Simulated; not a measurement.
Antiferromagnetic (type II) rock-salt NiO, treated with PBE (PAW).

Run with plane-wave cutoff 930 eV, 14×14×14 k mesh, spin-polarised with opposed moments, scalar-relativistic PAW data made under PBE.

Computed at the level's own relaxed cell.

```xyz
4
Lattice="4.1836 2.0827 2.0827 2.0827 4.1836 2.0827 2.0827 2.0827 4.1836" Properties=species:S:1:pos:R:3 pbc="T T T"
Ni     0.0000     0.0000     0.0000
Ni     4.1745     4.1745     4.1745
O      2.0873     2.0873     2.0873
O      6.2618     6.2618     6.2618
```

Give the elastic tensor (Voigt notation, GPa, ions relaxed, in the Cartesian axes of the cell as printed).


```
  337.2   121.2   121.2    -1.0    -1.5    -1.5
  121.2   337.2   121.2    -1.5    -1.0    -1.5
  121.2   121.2   337.2    -1.5    -1.5    -1.0
   -1.0    -1.5    -1.5    58.1     0.0     0.0
   -1.5    -1.0    -1.5     0.0    58.1     0.0
   -1.5    -1.5    -1.0     0.0     0.0    58.1
```

Measured, for comparison: elastic constant C11 271 GPa (298 K, no zero-point or thermal correction, measurements of NiO scatter widely, sources range from 224 to 345; as tabulated in Pitike et al. (2020), arXiv:2004.06613); elastic constant C12 125 GPa (298 K, no zero-point or thermal correction, measurements of NiO scatter widely, sources range from 97.0 to 141; as tabulated in Pitike et al. (2020), arXiv:2004.06613); elastic constant C44 105 GPa (298 K, no zero-point or thermal correction, measurements of NiO scatter widely, sources range from 40.0 to 110; as tabulated in Pitike et al. (2020), arXiv:2004.06613). Computed less measured: elastic constant C11 +24 % (inside the range of the sources held), elastic constant C12 -3 % (inside the range of the sources held), elastic constant C44 -45 % (inside the range of the sources held).

The computed numbers hold no vibrational or temperature effects.
